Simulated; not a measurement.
According to PBE (plane waves, PAW), YN in the rock salt structure (Fm-3m) relaxes to a = 4.906 Å. Y has 6 nearest neighbours from 2.45 Å (octahedral); N has 6 nearest neighbours from 2.45 Å (octahedral). Against the elements it lies at -1.69 eV/atom, with no fitted shifts.

It is gapped at this level: 0.21 eV (indirect). The valence maximum lies at Γ and the conduction minimum at X (3 equivalent valleys). HSE06 on the same cell gives 1.11 eV. Gap from PBE with spin–orbit coupling: 0.19 eV. Electrons at the band edge weigh 0.11, 0.11, 1.3 mₑ (principal values).

The bulk modulus is 1590 kbar. Bader charges are Y +1.89, N -1.89 e.

Measured, for comparison: a (Å) 4.877 [temperature not stated; as given in G. Soto, M.G. Moreno-Armenta, A. Reyes-Serrato, Computational Materials Science (2007), arXiv:cond-mat/0703568] against 4.906; ΔH_f (eV/atom) -1.55 [room temperature; 298 K; as given in Rico Friedrich, Stefano Curtarolo, The Journal of Chemical Physics (2024), arXiv:2310.18187] against -1.69. The calculation is for a static lattice.

Symmetry was held in the PBE relaxation. The run is not spin-polarised. The references are the lowest solids computed at this level, not always the standard phases (solids in place of the gases). Spin–orbit coupling is left out wherever it is not named.

Potentials: the later of the program's two PAW sets.
